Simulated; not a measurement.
**B₂H₅ (doublet): inputs that go wrong at distance B1–H4 along a hydrogen transfer = 1.110 Å**

2 inputs are run for B₂H₅ (doublet) as typed; the log has to tell whether the result can be used and what must change.

The runs use an electronic-structure code, Gaussian basis; the settings change from run to run.

### Step 1. The geometry

The geometry derives from fragments relaxed apart (PBE0/def2-TZVP) and kept rigid, so it is no stationary point. A hydrogen atom is moved between rigid fragments.

7 atoms, charge 0, spin multiplicity 2.

Atoms are counted from 1 here; the program's logs count them from 0.

Bond lengths: B1–H2 1.193 Å, B1–H3 1.193 Å, B1–H4 1.110 Å, B5–H6 1.191 Å, B5–H7 1.191 Å. Angles: H2–B1–H3 120.0°, H2–B1–H4 120.0°, H3–B1–H4 120.0°, H6–B5–H7 129.4°.

Geometry (Å):

```xyz
7
B2H5
B    -1.3285    0.0000    0.0000
H    -1.9253    1.0336    0.0000
H    -1.9253   -1.0336    0.0000
H    -0.2185    0.0000    0.0000
B     1.3595    0.0000    0.0000
H     1.8685    0.0000    1.0770
H     1.8685    0.0000   -1.0770
```

### Step 2. Try 1

File in.yaml:

```yaml
crystal:
  periodic: [false, false, false]
  atoms:
    - {symbol: B, position_ang: [-1.328526, 0.000000, 0.000000]}
    - {symbol: H, position_ang: [-1.925259, 1.033571, 0.000000]}
    - {symbol: H, position_ang: [-1.925259, -1.033571, 0.000000]}
    - {symbol: H, position_ang: [-0.218526, 0.000000, 0.000000]}
    - {symbol: B, position_ang: [1.359474, 0.000000, 0.000000]}
    - {symbol: H, position_ang: [1.868547, 0.000000, 1.077008]}
    - {symbol: H, position_ang: [1.868547, 0.000000, -1.077008]}
basis:
  gaussian: {orbitals: STO-3G}
magnetization: {spin_polarized: false, initial_magnetization: 1}
correlation: {method: sc_nevpt2, electrons: all, active_space: {window: {electrons: 9, orbitals: 5}, states: [{multiplicity: 2, weights: [1, 0.5]}], root: 0}}
scf: {lower_state_search: light}
output: {forces: true}
```

Launch:

```bash
$ dft run in.yaml --threads 1 --pin off --events-out ev --progress --plain --max-ram 2393MiB
```

The log of the run:

```text
Functional definition: HF
  name "HF"
  cite "Fock, Z. Phys. 61, 126 (1930) doi:10.1007/BF01340294"
  parent pbe
  exchange = exact_x
  correlation = 0
244 factors; integrals over basis functions are off by at most 4.7e-8 eV
mean field evaluation 1: about -1397.9151 eV, gradient 1.3e1 eV
mean field evaluation 2: about -1397.9545 eV, gradient 1.3e1 eV
mean field evaluation 4: about -1399.3677 eV, gradient 3.2e-1 eV
mean field evaluation 8: about -1399.3676 eV, gradient 1.6e-4 eV
mean field evaluation 16: about -1399.1553 eV, gradient 1.1e-4 eV
mean field evaluation 32: about -1399.3682 eV, gradient 4.4e-2 eV
mean field evaluation 64: about -1399.1579 eV, gradient 7.6e-3 eV
mean field -1399.36764541 eV, -51.4258124433 hartree, gradient 8.5e-7 eV, S^2 0.750000; 9 other end points of the search recorded, 0 dependent functions left out
reference -1399.36764541 eV, -51.4258124433 hartree; 8, 7 occupied and 7, 8 virtual orbitals, 244 factors
state -1399.12835409 eV, -51.4170186495 hartree
state -1388.82311787 eV, -51.0383082038 hartree
state -1399.12835409 eV, -51.4170186495 hartree; corrected -1400.77823875 eV, -51.4776507923 hartree
state -1388.82311787 eV, -51.0383082038 hartree; corrected -1390.50303160 eV, -51.1000438945 hartree
state -1399.33609374 eV, -51.4246529409 hartree
state -1388.34688667 eV, -51.0208070299 hartree
state -1399.33609374 eV, -51.4246529409 hartree; corrected -1400.92140336 eV, -51.4829119947 hartree
state -1388.34688667 eV, -51.0208070299 hartree; corrected -1390.23193884 eV, -51.0900814192 hartree
state -1399.33609374 eV, -51.4246529409 hartree; corrected -1400.92140336 eV, -51.4829119947 hartree
state -1388.34688667 eV, -51.0208070299 hartree; corrected -1390.23193884 eV, -51.0900814192 hartree
WARN: 3 active orbitals are nearly empty or full. The corrections depend on them more than the energy does, and are more stable in an active space without them
the calculation of the forces begins
WARN: the results are in doubt because another end's mean lies 0.020 eV lower, and its corrected mean 0.005 eV higher
Error: an active orbital is full or empty, and SC-NEVPT2 has no forces then: leave it out of the active space
```

It took 0.24 s on 1 thread of Intel Xeon 6975P-C, shared host.

What is wrong: The run stopped with an error. It says: «an active orbital is full or empty, and SC-NEVPT2 has no forces then: leave it out of the active space». Cure: drop the forces, or choose an active space whose orbitals are all partly filled.

### Step 3. Try 2

File in.yaml:

```yaml
crystal:
  periodic: [false, false, false]
  atoms:
    - {symbol: B, position_ang: [-1.328526, 0.000000, 0.000000]}
    - {symbol: H, position_ang: [-1.925259, 1.033571, 0.000000]}
    - {symbol: H, position_ang: [-1.925259, -1.033571, 0.000000]}
    - {symbol: H, position_ang: [-0.218526, 0.000000, 0.000000]}
    - {symbol: B, position_ang: [1.359474, 0.000000, 0.000000]}
    - {symbol: H, position_ang: [1.868547, 0.000000, 1.077008]}
    - {symbol: H, position_ang: [1.868547, 0.000000, -1.077008]}
basis:
  gaussian: {orbitals: cc-pVDZ}
magnetization: {spin_polarized: false, initial_magnetization: 7}
correlation: {method: bccd_t, electrons: valence}
accuracy: high
output: {forces: true}
```

Launched as before.

The log of the run (excerpt; [...] marks lines left out):

```text
Functional definition: HF
  name "HF"
  cite "Fock, Z. Phys. 61, 126 (1930) doi:10.1007/BF01340294"
  parent pbe
[...]
1192 factors; integrals over basis functions are off by at most 3.3e-9 eV
[...]
mean field -1397.09707356 eV, -51.3423704670 hartree, gradient 1.0e-8 eV, S^2 15.750000; 23 other end points of the search recorded, 0 dependent functions left out
[...]
determinant -1397.09707356 eV, -51.3423704670 hartree, with singles and doubles -1401.95376821 eV, -51.5208507032 hartree
determinant -1397.06786847 eV, -51.3412971998 hartree, with singles and doubles -1401.67666661 eV, -51.5106674075 hartree
determinant -1397.06498779 eV, -51.3411913368 hartree, with singles and doubles -1401.96736412 eV, -51.5213503438 hartree
determinant -1397.02202198 eV, -51.3396123722 hartree, with singles and doubles -1401.70832029 eV, -51.5118306585 hartree
[...]
second order -3.73528291 eV of doubles, -0.10726359 eV of singles
cycle   1  -4.91188184 eV  change   -7.5e-3 eV  update   1.6e-2
[...]
cycle  30  -4.90121738 eV  change   7.2e-11 eV  update  3.4e-10
perturbative correction -0.15522236 eV, -0.0057043167 hartree
[...]
Total energy: -1402.12142754 eV, -51.5270120699 hartree
Atom 0 at    -1.328526     0.000000     0.000000 Å, force    -1.892340    -0.000000     0.000000 eV/Å
Atom 1 at    -1.925259     1.033571     0.000000 Å, force    -1.825083     8.168265    -0.000000 eV/Å
Atom 2 at    -1.925259    -1.033571     0.000000 Å, force    -1.825083    -8.168265    -0.000000 eV/Å
Atom 3 at    -0.218526     0.000000     0.000000 Å, force     2.437925     0.000000    -0.000000 eV/Å
Atom 4 at     1.359474     0.000000     0.000000 Å, force    -1.715324    -0.000000     0.000000 eV/Å
Atom 5 at     1.868547     0.000000     1.077008 Å, force     2.409953     0.000000     1.508590 eV/Å
Atom 6 at     1.868547     0.000000    -1.077008 Å, force     2.409953     0.000000    -1.508590 eV/Å
Dipole moment:     0.465257     0.000000     0.000000 e Å
```

Run time: 58 s. Hardware: 1 thread of Intel Xeon 6975P-C, shared host; peak memory 0.58 GiB.

**Diagnosis.** The run converged, which proves nothing about the input. Far too many unpaired electrons are asked for. Its energy belongs to the state of multiplicity 8, not to the doublet that was meant. To mend it, set initial_magnetization to that of the wanted state.

### Step 4. Summary

```csv
try,level,ended,cause,time
1,"NEVPT2(9,5)/STO-3G",stopped by an error,"an active orbital is full or empty, and SC-NEVPT2 has no forces then: leave it out of the active space",0.24 s
2,BCCD(T) on ROHF/cc-pVDZ,converged,far too many unpaired electrons are asked for,58 s
```

1 stopped by an error, 1 converged. The input that converges on a wrong geometry or spin is the dangerous one: no error points at it, so geometry and ⟨S²⟩ have to be checked.
